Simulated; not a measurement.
# The cluster Fe₂O₂+ (doublet): one molecule under many settings

How do the results and run time of the cluster Fe₂O₂+ (doublet) respond when the settings are drawn wide?

Computed with an electronic-structure code, Gaussian basis. Level: the settings change from run to run.

## 1. The geometry

The geometry comes from an earlier relaxation with PBE0-D4/def2-SVP; it is a stationary point.

4 atoms, charge 1, spin multiplicity 2.

Atoms are counted from 1 here; the program's logs count them from 0.

Bond lengths: Fe1–O3 1.891 Å, Fe1–O4 1.891 Å, Fe2–O3 1.691 Å, Fe2–O4 1.691 Å. Angles: O3–Fe1–O4 82.7°, O3–Fe2–O4 95.3°, Fe1–O3–Fe2 91.0°, Fe1–O4–Fe2 91.0°.

Coordinates:

```xyz
4
charge 1, multiplicity 2
Fe   -1.3480   -0.0174    0.0591
Fe    1.2084    0.0156   -0.0530
O     0.0570    1.2482    0.0718
O     0.0826   -1.2464   -0.0780
```

## 2. wB97M-V/cc-pVDZ

This run has charge +2, multiplicity 1, a grid of angular degree 47, the search for lower states set to full.

Contents of in.yaml:

```yaml
crystal:
  periodic: [false, false, false]
  atoms:
    - {symbol: Fe, position_ang: [-1.347960, -0.017410, 0.059107]}
    - {symbol: Fe, position_ang: [1.208401, 0.015596, -0.052983]}
    - {symbol: O, position_ang: [0.056974, 1.248157, 0.071847]}
    - {symbol: O, position_ang: [0.082576, -1.246353, -0.077971]}
basis:
  gaussian: {orbitals: cc-pVDZ, final_grid: {core_spheres: 20, valence_spheres: 16, degree: 47}}
total_charge: 2
hamiltonian: {xc: {name: wB97M-V}}
scf: {lower_state_search: full}
output: {forces: true}
```

Run with:

```
> dft run in.yaml --threads 4 --pin off --events-out ev --progress --plain --max-ram 3916MiB
```

Output:

```text
Functional definition: wB97M-V
  name "wB97M-V"
  cite "Mardirossian & Head-Gordon, J. Chem. Phys. 144, 214110 (2016) doi:10.1063/1.4952647"
  cite "Becke, J. Chem. Phys. 107, 8554 (1997) doi:10.1063/1.475007"
  cite "Vydrov & Van Voorhis, J. Chem. Phys. 133, 244103 (2010) doi:10.1063/1.3521275"
  # Of w^i u^j: cxij and so on, Table III.
  parameter omega = 0.3/bohr
  parameter cx = 0.15
  parameter cx01 = 1.007
  parameter cx10 = 0.259
  parameter css00 = 0.443
  parameter css04 = -1.437
  parameter css10 = -4.535
  parameter css20 = -3.390
  parameter css43 = 4.278
  parameter cos00 = 1.000
  parameter cos10 = 1.358
  parameter cos20 = 2.924
  parameter cos21 = -8.812
  parameter cos60 = -1.390
  parameter cos61 = 9.142
  parameter b = 6.0
  parameter c = 0.01
  gx(w, u) = 1 - cx + cx01*u + cx10*w
  gss(w, u) = css00 + css04*u^4 + css10*w + css20*w^2 + css43*w^4*u^3
  gos(w, u) = cos00 + cos10*w + (cos20 + cos21*u)*w^2 + (cos60 + cos61*u)*w^6
  exchange = spin_sum(e_x_unif_sr(omega)*gx(b97_w, b97_u_x)) + cx*exact_x_sr(omega) + exact_x_lr(omega)
  correlation = spin_sum(e_c_pw_mod_same_spin*gss(b97_w, b97_u_same))
      + integral(e_c_pw_mod_opposite_spin*gos(b97_w_opposite, b97_u_opposite)) + vv10(b, c)
1188 factors; integrals over basis functions are off by at most 9.8e-4 eV
219 factors; integrals over basis functions are off by at most 3.0e-5 eV
mean field evaluation 1: about -72816.3502 eV, gradient 1.3e2 eV
mean field evaluation 2: about -72816.4128 eV, gradient 1.3e2 eV
mean field evaluation 4: about -72654.5712 eV, gradient 3.4e2 eV
mean field evaluation 8: about -72836.0330 eV, gradient 3.3e1 eV
mean field evaluation 16: about -72838.6923 eV, gradient 1.2e-3 eV
mean field evaluation 32: about -72838.5486 eV, gradient 9.5e-1 eV
mean field evaluation 64: about -72836.3834 eV, gradient 3.5e0 eV
mean field evaluation 96: about -72834.6551 eV, gradient 3.9e-1 eV
mean field evaluation 128: about -72838.6686 eV, gradient 5.8e-1 eV
mean field evaluation 160: about -72838.6463 eV, gradient 6.6e-1 eV
mean field -72838.69225529 eV, -2676.7725685429 hartree, gradient 7.4e-6 eV, S^2 0.000000; 12 other end points of the search recorded, 0 dependent functions left out
the calculation of the forces begins
reference -72838.69232998 eV, -2676.7725712878 hartree; 33, 33 occupied and 81, 81 virtual orbitals, 1188 factors
Total energy: -72838.69232998 eV, -2676.7725712878 hartree
Atom 0 at    -1.347960    -0.017410     0.059107 Å, force    -1.207086    -0.015394     0.052929 eV/Å
Atom 1 at     1.208401     0.015596    -0.052983 Å, force    -0.679254    -0.008933     0.029751 eV/Å
Atom 2 at     0.056974     1.248157     0.071847 Å, force     0.971800    -2.795747    -0.209973 eV/Å
Atom 3 at     0.082576    -1.246353    -0.077971 Å, force     0.914540     2.820074     0.127294 eV/Å
Dipole moment:    -0.091063    -0.001180     0.003998 e Å
```

Run time: 16 s. Hardware: 4 threads of AMD EPYC 9R45, shared host.

Largest force 2.967 eV/Å.

## 3. SPW92/6-31G*

This run has multiplicity 4, restricted open-shell orbitals, finite nuclei.

Contents of in.yaml:

```yaml
crystal:
  periodic: [false, false, false]
  atoms:
    - {symbol: Fe, position_ang: [-1.347960, -0.017410, 0.059107]}
    - {symbol: Fe, position_ang: [1.208401, 0.015596, -0.052983]}
    - {symbol: O, position_ang: [0.056974, 1.248157, 0.071847]}
    - {symbol: O, position_ang: [0.082576, -1.246353, -0.077971]}
basis:
  gaussian: {orbitals: "6-31G*", nuclear_model: gaussian}
total_charge: 1
magnetization: {spin_polarized: false, initial_magnetization: 3}
hamiltonian: {xc: {name: SPW92}}
scf: {omitted_lower_state_checks: [starts]}
output: {forces: true}
```

Launched as before.

Output:

```text
Functional definition: SPW92
  name "SPW92"
  cite "Dirac, Proc. Camb. Phil. Soc. 26, 376 (1930) doi:10.1017/S0305004100016108"
  cite "Slater, Phys. Rev. 81, 385 (1951) doi:10.1103/PhysRev.81.385"
  cite "Perdew & Wang, Phys. Rev. B 45, 13244 (1992) doi:10.1103/PhysRevB.45.13244"
  exchange = slater_x
  correlation = pw_c
these checks for a lower state are left out or cut short: starts
1026 factors; their error is unknown
mean field evaluation 1: about -72648.0251 eV, gradient 1.6e2 eV
mean field evaluation 2: about -71533.6295 eV, gradient 5.9e2 eV
mean field evaluation 4: about -72300.4081 eV, gradient 3.1e2 eV
mean field evaluation 8: about -72688.0792 eV, gradient 4.6e0 eV
mean field evaluation 16: about -72688.9797 eV, gradient 2.0e0 eV
mean field evaluation 32: about -72689.1197 eV, gradient 6.0e-4 eV
mean field -72689.11968368 eV, -2671.2758779201 hartree, gradient 1.4e-6 eV, S^2 3.750000; 0 other end points of the search recorded, 0 dependent functions left out
the calculation of the forces begins
reference -72689.11973092 eV, -2671.2758796564 hartree; 35, 32 occupied and 67, 70 virtual orbitals, 1026 factors
Total energy: -72689.11973092 eV, -2671.2758796564 hartree
Atom 0 at    -1.347960    -0.017410     0.059107 Å, force     5.491327     0.070941    -0.240803 eV/Å
Atom 1 at     1.208401     0.015596    -0.052983 Å, force    -2.298886    -0.029851     0.100775 eV/Å
Atom 2 at     0.056974     1.248157     0.071847 Å, force    -1.570271    -2.557779    -0.082366 eV/Å
Atom 3 at     0.082576    -1.246353    -0.077971 Å, force    -1.622170     2.516688     0.222394 eV/Å
Dipole moment:    -0.227303    -0.002946     0.009972 e Å
Checks for a lower state left out: starts
```

Wall time 1.1 s (4 threads of AMD EPYC 9R45, shared host).

Largest force 5.497 eV/Å.

## 4. SVWN5/def2-mTZVPP

Set apart from the defaults: multiplicity 4, restricted open-shell orbitals, atoms shaken by 0.03 Å.

Contents of in.yaml:

```yaml
crystal:
  periodic: [false, false, false]
  atoms:
    - {symbol: Fe, position_ang: [-1.314042, -0.033124, 0.038284]}
    - {symbol: Fe, position_ang: [1.226539, 0.060653, -0.115727]}
    - {symbol: O, position_ang: [0.027651, 1.268521, 0.044376]}
    - {symbol: O, position_ang: [0.103844, -1.222344, -0.095793]}
basis:
  gaussian: {orbitals: def2-mTZVPP}
total_charge: 1
magnetization: {spin_polarized: false, initial_magnetization: 3}
hamiltonian: {xc: {name: SVWN5}}
scf: {omitted_lower_state_checks: [starts]}
output: {forces: true}
```

The command is unchanged.

Output:

```text
Functional definition: SVWN5
  name "SVWN5"
  cite "Dirac, Proc. Camb. Phil. Soc. 26, 376 (1930) doi:10.1017/S0305004100016108"
  cite "Slater, Phys. Rev. 81, 385 (1951) doi:10.1103/PhysRev.81.385"
  cite "Vosko, Wilk & Nusair, Can. J. Phys. 58, 1200 (1980) doi:10.1139/p80-159"
  exchange = slater_x
  correlation = vwn5_c
these checks for a lower state are left out or cut short: starts
1022 factors; their error is unknown
mean field evaluation 1: about -72672.9002 eV, gradient 1.4e2 eV
mean field evaluation 2: about -71944.5444 eV, gradient 5.4e2 eV
mean field evaluation 4: about -72599.1816 eV, gradient 2.6e2 eV
mean field evaluation 8: about -72700.6263 eV, gradient 2.4e0 eV
mean field evaluation 16: about -72701.2244 eV, gradient 6.0e-1 eV
mean field evaluation 32: about -72701.2355 eV, gradient 1.3e-4 eV
mean field -72701.23545546 eV, -2671.7211243208 hartree, gradient 2.3e-6 eV, S^2 3.750000; 0 other end points of the search recorded, 0 dependent functions left out
the calculation of the forces begins
reference -72701.23550516 eV, -2671.7211261473 hartree; 35, 32 occupied and 79, 82 virtual orbitals, 1022 factors
Total energy: -72701.23550516 eV, -2671.7211261473 hartree
Atom 0 at    -1.314042    -0.033124     0.038284 Å, force     4.033523     0.185399    -0.211632 eV/Å
Atom 1 at     1.226539     0.060653    -0.115727 Å, force    -1.427198    -0.008524     0.082128 eV/Å
Atom 2 at     0.027651     1.268521     0.044376 Å, force    -1.238472    -2.011124    -0.044387 eV/Å
Atom 3 at     0.103844    -1.222344    -0.095793 Å, force    -1.367853     1.834249     0.173891 eV/Å
Dipole moment:    -0.133982    -0.016674    -0.010786 e Å
Checks for a lower state left out: starts
```

Run time: 1.2 s. Hardware: 4 threads of AMD EPYC 9R45, shared host.

Largest force 4.043 eV/Å.

## 5. wPBEh/def2-SVP

Set apart from the defaults: atoms shaken by 0.08 Å.

Contents of in.yaml:

```yaml
crystal:
  periodic: [false, false, false]
  atoms:
    - {symbol: Fe, position_ang: [-1.290330, -0.062810, 0.089936]}
    - {symbol: Fe, position_ang: [1.217141, 0.029670, -0.060876]}
    - {symbol: O, position_ang: [0.014589, 1.148592, 0.009237]}
    - {symbol: O, position_ang: [-0.022867, -1.331262, -0.131996]}
basis:
  gaussian: {orbitals: def2-SVP}
total_charge: 1
magnetization: {spin_polarized: true, initial_magnetization: 1}
hamiltonian: {xc: {name: wPBEh}}
scf: {omitted_lower_state_checks: [starts]}
output: {forces: true}
```

Same command.

Output:

```text
Functional definition: wPBEh
  name "wPBEh"
  cite "Heyd, Scuseria & Ernzerhof, J. Chem. Phys. 118, 8207 (2003) doi:10.1063/1.1564060"
  cite "Krukau, Vydrov, Izmaylov & Scuseria, J. Chem. Phys. 125, 224106 (2006) doi:10.1063/1.2404663"
  cite "Heyd & Scuseria, J. Chem. Phys. 120, 7274 (2004) doi:10.1063/1.1668634"
  cite "Ernzerhof & Perdew, J. Chem. Phys. 109, 3313 (1998) doi:10.1063/1.476928"
  cite "Perdew, Burke & Ernzerhof, Phys. Rev. Lett. 77, 3865 (1996) doi:10.1103/PhysRevLett.77.3865"
  parent pbe
  parameter a = 0.25
  parameter omega = 0.11/bohr
  exchange = wpbe_x - a*pbe_x_sr(omega) + a*exact_x_sr(omega)
  correlation = pbe_c
these checks for a lower state are left out or cut short: starts
922 factors; integrals over basis functions are off by at most 6.4e-4 eV
63 factors; integrals over basis functions are off by at most 8.1e-7 eV
mean field evaluation 1: about -72814.6963 eV, gradient 5.8e1 eV
mean field evaluation 2: about -72716.7918 eV, gradient 1.7e2 eV
mean field evaluation 4: about -72817.5432 eV, gradient 5.7e1 eV
mean field evaluation 8: about -72820.1242 eV, gradient 5.1e1 eV
mean field evaluation 16: about -72831.1314 eV, gradient 2.3e0 eV
mean field evaluation 32: about -72833.3850 eV, gradient 1.0e-1 eV
mean field -72833.38638915 eV, -2676.5775815590 hartree, gradient 3.6e-6 eV, S^2 3.881167; 0 other end points of the search recorded, 0 dependent functions left out
the calculation of the forces begins
reference -72833.38648433 eV, -2676.5775850567 hartree; 34, 33 occupied and 56, 57 virtual orbitals, 922 factors
Total energy: -72833.38648433 eV, -2676.5775850567 hartree
Atom 0 at    -1.290330    -0.062810     0.089936 Å, force    -2.587708    -0.579129     0.136063 eV/Å
Atom 1 at     1.217141     0.029670    -0.060876 Å, force    -0.325687    -2.138429    -0.258469 eV/Å
Atom 2 at     0.014589     1.148592     0.009237 Å, force     0.762567     2.218087     0.085417 eV/Å
Atom 3 at    -0.022867    -1.331262    -0.131996 Å, force     2.150827     0.499471     0.036989 eV/Å
Dipole moment:     0.012137     0.128591     0.104203 e Å
Checks for a lower state left out: starts
```

Run time: 3.5 s. Hardware: 4 threads of AMD EPYC 9R45, shared host.

Largest force 2.655 eV/Å, ⟨S²⟩ 3.881. The spin excess of 3.13 shows a contaminated determinant.

## 6. The runs in one table

```tsv
level	charge	multiplicity	geometry	functions	energy (eV)	time
wB97M-V/cc-pVDZ	2	1	relaxed	114	-72838.692	16 s
SPW92/6-31G*	1	4	relaxed	102	-72689.120	1.1 s
SVWN5/def2-mTZVPP	1	4	shaken	114	-72701.236	1.2 s
wPBEh/def2-SVP	1	2	shaken	90	-72833.386	3.5 s
```

## 7. What came out

| quantity | value |
| --- | --- |
| runs | 4 |
| quickest | SPW92/6-31G*, 1.1 s |
| slowest | wB97M-V/cc-pVDZ, 16 s |

In words: The runs differ in state or geometry as well as level, so their energies can't be set against each other. Run time spans a factor of 14, from SPW92/6-31G* to wB97M-V/cc-pVDZ. The jobs differ in tasks and options as well as level.
